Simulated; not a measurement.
# The cluster PtI₂: one molecule under many settings

How do the results and run time of the cluster PtI₂ respond when the settings are drawn wide?

Computed with an electronic-structure code, Gaussian basis. Level: the settings change from run to run.

1 further run of the same task is left out (it didn't finish).

### 1 The molecule

An earlier r2SCAN-D4 in a triple-zeta def2 set relaxation fixed the geometry. Pt, I take a core potential in def2 sets; no spin-orbit term is included.

3 atoms, charge 0, spin multiplicity 1.

Atoms are counted from 1 here; the program's logs count them from 0.

Bond lengths: Pt1–I2 2.459 Å, Pt1–I3 2.459 Å. Angles: I2–Pt1–I3 180.0°.

Geometry (Å):

```mol
I2Pt
  3D, bonds by distance, orders not assigned

  3  2  0  0  0  0  0  0  0  0999 V2000
   -0.0003    0.0001    0.0000 Pt  0  0
    1.4471    1.8531    0.7193 I   0  0
   -1.4468   -1.8532   -0.7193 I   0  0
  1  2  8  0
  1  3  8  0
M  END
```

### 2 B3LYP/def2-TZVPD

Options: charge +1, multiplicity 2, a grid of angular degree 47, D3(BJ) dispersion, relativity set to none.

in.yaml

```yaml
crystal:
  periodic: [false, false, false]
  atoms:
    - {symbol: Pt, position_ang: [-0.000290, 0.000140, 0.000020]}
    - {symbol: I, position_ang: [1.447150, 1.853070, 0.719260]}
    - {symbol: I, position_ang: [-1.446850, -1.853210, -0.719280]}
basis:
  gaussian: {orbitals: def2-TZVPD, final_grid: {core_spheres: 20, valence_spheres: 16, degree: 47}}
total_charge: 1
magnetization: {spin_polarized: true, initial_magnetization: 1}
hamiltonian: {xc: {name: B3LYP}, dispersion: d3bj, pseudopotentials: {relativity: none}}
scf: {omitted_lower_state_checks: [starts]}
output: {forces: true}
```

On the command line:

```sh
$ dft run in.yaml --threads 4 --pin off --events-out ev --progress --plain --max-ram 3916MiB
```

Standard output:

```text
Functional definition: B3LYP
  name "B3LYP"
  cite "Stephens, Devlin, Chabalowski & Frisch, J. Phys. Chem. 98, 11623 (1994) doi:10.1021/j100096a001"
  cite "Becke, Phys. Rev. A 38, 3098 (1988) doi:10.1103/PhysRevA.38.3098"
  cite "Lee, Yang & Parr, Phys. Rev. B 37, 785 (1988) doi:10.1103/PhysRevB.37.785"
  cite "Vosko, Wilk & Nusair, Can. J. Phys. 58, 1200 (1980) doi:10.1139/p80-159"
  parameter a0 = 0.2
  parameter ax = 0.72
  parameter ac = 0.81
  exchange = (1 - a0 - ax)*slater_x + ax*b88_x + a0*exact_x
  correlation = (1 - ac)*vwn_rpa_c + ac*lyp_c
these checks for a lower state are left out or cut short: starts
1295 factors; their error is unknown
mean field evaluation 1: about -19431.0330 eV, gradient 5.9e1 eV
mean field evaluation 2: about -18991.5279 eV, gradient 2.2e2 eV
mean field evaluation 4: about -19447.6924 eV, gradient 8.6e0 eV
mean field evaluation 8: about -19447.9376 eV, gradient 7.3e-1 eV
mean field evaluation 16: about -19448.3438 eV, gradient 6.4e-3 eV
mean field evaluation 32: about -19448.3631 eV, gradient 2.4e-2 eV
mean field -19448.36310775 eV, -714.7141616358 hartree, gradient 2.2e-10 eV, S^2 1.034446; 0 other end points of the search recorded, 0 dependent functions left out
the calculation of the forces begins
reference -19448.36333617 eV, -714.7141700301 hartree; 34, 33 occupied and 127, 128 virtual orbitals, 1295 factors
Total energy: -19448.60630357 eV, -714.7230989175 hartree
Atom 0 at    -0.000290     0.000140     0.000020 Å, force    -0.139729    -0.115873    -0.049175 eV/Å
Atom 1 at     1.447150     1.853070     0.719260 Å, force    -0.030809    -0.071021    -0.025464 eV/Å
Atom 2 at    -1.446850    -1.853210    -0.719280 Å, force     0.170538     0.186895     0.074639 eV/Å
Dipole moment:    -0.005920     0.002458     0.000285 e Å
Checks for a lower state left out: starts
```

Run time: 2 min. Hardware: 4 threads of Arm Neoverse V2, shared host; peak memory 1 GiB.

Largest force 0.264 eV/Å, ⟨S²⟩ 1.034. The spin excess of 0.28 shows a contaminated determinant.

### 3 PBE0/def2-TZVPP

This run has atoms shaken by 0.08 Å, D3(BJ) with three-body dispersion.

in.yaml

```yaml
crystal:
  periodic: [false, false, false]
  atoms:
    - {symbol: Pt, position_ang: [0.030913, -0.075940, -0.017458]}
    - {symbol: I, position_ang: [1.449107, 1.716167, 0.501476]}
    - {symbol: I, position_ang: [-1.510348, -2.053210, -0.712020]}
basis:
  gaussian: {orbitals: def2-TZVPP}
hamiltonian: {xc: {name: PBE0}, dispersion: d3bjatm}
scf: {omitted_lower_state_checks: [starts]}
output: {forces: true}
```

The command is unchanged.

Standard output (excerpt; [...] marks lines left out):

```text
Functional definition: PBE0
  name "PBE0"
  cite "Adamo & Barone, J. Chem. Phys. 110, 6158 (1999) doi:10.1063/1.478522"
  cite "Perdew, Burke & Ernzerhof, Phys. Rev. Lett. 77, 3865 (1996) doi:10.1103/PhysRevLett.77.3865"
  parent pbe
[...]
1239 factors; their error is unknown
[...]
mean field -19451.00217585 eV, -714.8111455996 hartree, gradient 1.8e-9 eV, S^2 0.000000; 0 other end points of the search recorded, 0 dependent functions left out
[...]
reference -19451.00219949 eV, -714.8111464684 hartree; 34, 34 occupied and 122, 122 virtual orbitals, 1239 factors
Total energy: -19451.11319326 eV, -714.8152254142 hartree
Atom 0 at     0.030913    -0.075940    -0.017458 Å, force    -1.855382    -2.346482    -0.687364 eV/Å
Atom 1 at     1.449107     1.716167     0.501476 Å, force     0.981198     1.232138     0.324860 eV/Å
Atom 2 at    -1.510348    -2.053210    -0.712020 Å, force     0.874184     1.114344     0.362504 eV/Å
Dipole moment:     0.125446     0.159883     0.051901 e Å
Checks for a lower state left out: starts
```

Run time: 10 s. Hardware: 4 threads of Arm Neoverse V2, shared host.

Largest force 3.069 eV/Å, dipole 1.01 D.

### 4 revPBE0/def2-TZVPD

Options: D3(BJ) with three-body dispersion.

in.yaml

```yaml
crystal:
  periodic: [false, false, false]
  atoms:
    - {symbol: Pt, position_ang: [-0.000290, 0.000140, 0.000020]}
    - {symbol: I, position_ang: [1.447150, 1.853070, 0.719260]}
    - {symbol: I, position_ang: [-1.446850, -1.853210, -0.719280]}
basis:
  gaussian: {orbitals: def2-TZVPD}
hamiltonian: {xc: {name: revPBE0}, dispersion: d3bjatm}
scf: {omitted_lower_state_checks: [starts]}
output: {forces: true}
```

Same command.

Standard output (excerpt; [...] marks lines left out):

```text
Functional definition: revPBE0
  name "revPBE0"
  cite "Zhang & Yang, Phys. Rev. Lett. 80, 890 (1998) doi:10.1103/PhysRevLett.80.890"
  cite "Adamo & Barone, J. Chem. Phys. 110, 6158 (1999) doi:10.1063/1.478522"
  cite "Perdew, Burke & Ernzerhof, Phys. Rev. Lett. 77, 3865 (1996) doi:10.1103/PhysRevLett.77.3865"
[...]
1330 factors; their error is unknown
[...]
mean field -19454.08546674 eV, -714.9244544499 hartree, gradient 9.7e-6 eV, S^2 0.000000; 0 other end points of the search recorded, 0 dependent functions left out
[...]
reference -19454.08550325 eV, -714.9244557918 hartree; 34, 34 occupied and 127, 127 virtual orbitals, 1330 factors
Total energy: -19454.30268340 eV, -714.9324370151 hartree
Atom 0 at    -0.000290     0.000140     0.000020 Å, force     0.001968     0.001245     0.000570 eV/Å
Atom 1 at     1.447150     1.853070     0.719260 Å, force    -0.013333    -0.016436    -0.006423 eV/Å
Atom 2 at    -1.446850    -1.853210    -0.719280 Å, force     0.011364     0.015191     0.005853 eV/Å
Dipole moment:    -0.000017    -0.000169    -0.000056 e Å
Checks for a lower state left out: starts
```

Run time: 17 s. Hardware: 4 threads of Arm Neoverse V2, shared host; peak memory 0.58 GiB.

Largest force 0.022 eV/Å, dipole 0.00 D.

### 5 PBE0/def2-TZVPP

Set apart from the defaults: multiplicity 3, atoms shaken by 0.15 Å.

in.yaml

```yaml
crystal:
  periodic: [false, false, false]
  atoms:
    - {symbol: Pt, position_ang: [0.035296, -0.238233, -0.074347]}
    - {symbol: I, position_ang: [1.317745, 1.911082, 1.032644]}
    - {symbol: I, position_ang: [-1.389810, -1.734134, -0.813101]}
basis:
  gaussian: {orbitals: def2-TZVPP}
magnetization: {spin_polarized: true, initial_magnetization: 2}
hamiltonian: {xc: {name: PBE0}}
scf: {omitted_lower_state_checks: [starts]}
```

The command is unchanged.

Standard output (excerpt; [...] marks lines left out):

```text
Functional definition: PBE0
  name "PBE0"
  cite "Adamo & Barone, J. Chem. Phys. 110, 6158 (1999) doi:10.1063/1.478522"
  cite "Perdew, Burke & Ernzerhof, Phys. Rev. Lett. 77, 3865 (1996) doi:10.1103/PhysRevLett.77.3865"
  parent pbe
[...]
1239 factors; their error is unknown
[...]
mean field -19450.96991491 eV, -714.8099600320 hartree, gradient 1.7e-5 eV, S^2 2.010606; 0 other end points of the search recorded, 0 dependent functions left out
reference -19450.96993849 eV, -714.8099608985 hartree; 35, 33 occupied and 121, 123 virtual orbitals, 1239 factors
Total energy: -19450.96993849 eV, -714.8099608985 hartree
Checks for a lower state left out: starts
```

Run time: 4.2 s. Hardware: 4 threads of Arm Neoverse V2, shared host; peak memory 0.55 GiB.

⟨S²⟩ 2.011.

### 6 The runs in one table

| level | charge | multiplicity | geometry | functions | energy (eV) | time |
| --- | --- | --- | --- | --- | --- | --- |
| B3LYP/def2-TZVPD | 1 | 2 | relaxed | 161 | -19448.606 | 2 min |
| PBE0/def2-TZVPP | 0 | 1 | shaken | 156 | -19451.113 | 10 s |
| revPBE0/def2-TZVPD | 0 | 1 | relaxed | 161 | -19454.303 | 17 s |
| PBE0/def2-TZVPP | 0 | 3 | shaken | 156 | -19450.970 | 4.2 s |

### 7 Outcome

```
quantity                    value
    runs                        4
quickest   PBE0/def2-TZVPP, 4.2 s
 slowest  B3LYP/def2-TZVPD, 2 min
```

**Reading.** The runs differ in state or geometry as well as level, so their energies can't be set against each other. Run time spans a factor of 29, from PBE0/def2-TZVPP to B3LYP/def2-TZVPD. The jobs differ in tasks and options as well as level. At the r2SCAN-D4/def2-TZVP geometry and in the same state, runs without warnings or point charges leave forces up to 0.02 eV/Å (revPBE0/def2-TZVPD), against 3.1 eV/Å where the atoms were moved.
